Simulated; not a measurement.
**YN: computed property card**

YN:
```yaml
crystal:
  lattice:
    - [0.00000, 2.44792, 2.44792]
    - [2.44792, 0.00000, 2.44792]
    - [2.44792, 2.44792, 0.00000]
  atoms:
    - { symbol: Y, position: [0.00000, 0.00000, 0.00000] }
    - { symbol: N, position: [0.50000, 0.50000, 0.50000] }
```

Space group Fm-3m (No. 225), rock salt; conventional cell a = b = c = 4.896 Å, α = β = γ = 90.00°.

Method: r²SCAN (plane waves, PAW). Geometry: relaxed at this level of theory. Other levels are named where they apply.

### Cell and energy

```json
{
 "volume_per_atom": "14.67 Å³",
 "density": "5.83 g/cm³",
 "Formation energy from the elements (no fitted shifts)": "-1971 meV/atom"
}
```

### Electronic structure

```json
{
  "band_gap": "0.58 eV (indirect)",
  "valence_band_maximum": "at Γ",
  "conduction_band_minimum": "at X (3 equivalent valleys)",
  "smallest_direct_gap_on_the_standard_path": "0.98 eV",
  "electron_effective_mass": "0.15, 0.15, 1.3 mₑ (principal values)",
  "Electron effective mass with spin–orbit coupling": "0.15, 0.15, 1.3 mₑ (principal values)",
  "Hole effective mass, band 1 of 3 at the edge": "1.1 along [100], 1.1 along [110], 0.49 along [111] (mₑ)",
  "Hole effective mass, band 2 of 3 at the edge": "1.1 along [100], 0.39 along [110], 0.49 along [111] (mₑ)",
  "Hole effective mass, band 3 of 3 at the edge": "0.17 along [100], 0.23 along [110], 0.27 along [111] (mₑ)",
  "Hole effective mass with spin–orbit coupling, band 1 of 2 at the edge": "1.1 along [100], 0.61 along [110], 0.49 along [111] (mₑ)",
  "Hole effective mass with spin–orbit coupling, band 2 of 2 at the edge": "0.24 along [100], 0.28 along [110], 0.31 along [111] (mₑ)",
  "HSE06 gap on the r²SCAN cell": "1.10 eV",
  "Gap with spin–orbit coupling": "0.56 eV"
}
```

### Mechanics

```json
{
 "Bulk modulus (Birch–Murnaghan fit)": "169 GPa",
 "Pressure derivative B′": "4.2"
}
```

### Charges

```json
{
 "bader_charges": "Y +1.97, N -1.97 e"
}
```

Measured values beside these (the calculation is for a static lattice, so differences also hold thermal and zero-point effects unless the basis says static lattice):

| quantity | measured | r²SCAN | basis and source |
|---|---|---|---|
| a (Å) | 4.877 | 4.896 | temperature not stated; as given in G. Soto, M.G. Moreno-Armenta, A. Reyes-Serrato, Computational Materials Science (2007), arXiv:cond-mat/0703568 |
| ΔH_f (eV/atom) | -1.55 | -1.97 | room temperature; 298 K; as given in Rico Friedrich, Stefano Curtarolo, The Journal of Chemical Physics (2024), arXiv:2310.18187 |

The r²SCAN relaxation kept the symmetry of its start. No spin polarisation was allowed. The references are the lowest solids computed at this level, not always the standard phases (solids in place of the gases). Scalar-relativistic: spin–orbit coupling is off unless named, which matters more the heavier the elements.

Potentials: the later of the program's two PAW sets.
